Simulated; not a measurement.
NaI (rock salt, Fm-3m) is relaxed with plane-wave PAW PBEsol. What lattice parameters of the conventional cell result?

a = 6.403 Å.

Is it a metal or does it have a gap at this level?

A gap of 3.59 eV, direct.

Measured, for comparison: gap (eV) 5.90 [temperature not stated; as given in arXiv:2211.14644] against 3.59; a (Å) 6.409 [0 K or low temperature; as given in Klaus Doll, Hermann Stoll, Physical review. B, Condensed matter (1998), arXiv:cond-mat/9801031] against 6.403. The calculation is for a static lattice.

The PBEsol relaxation kept the symmetry of its start. Scalar-relativistic: spin–orbit coupling is off unless named, which matters more the heavier the elements.

Potentials: the later of the program's two PAW sets.
